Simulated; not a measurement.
According to r²SCAN+D4 in a plane-wave PAW code, Rb in the bcc (W type) structure (Im-3m) relaxes to a = 5.723 Å.

Electronic character: metallic (no gap).

Measured, for comparison: a (Å) 5.576 [static lattice; 0 K; as given in Gábor I. Csonka, John P. Perdew, Adrienn Ruzsinszky et al., Physical Review B (2009), arXiv:0903.4037] against 5.723. The calculation is for a static lattice.

The r²SCAN+D4 relaxation kept the symmetry of its start. The pairwise dispersion correction was not fitted to metals. Scalar-relativistic: spin–orbit coupling is off unless named, which matters more the heavier the elements.

Potentials: the earlier of the program's two PAW sets. The files were generated under PBE; for other functionals the program regenerates the frozen cores, and for LDA and PBEsol the local potential too.
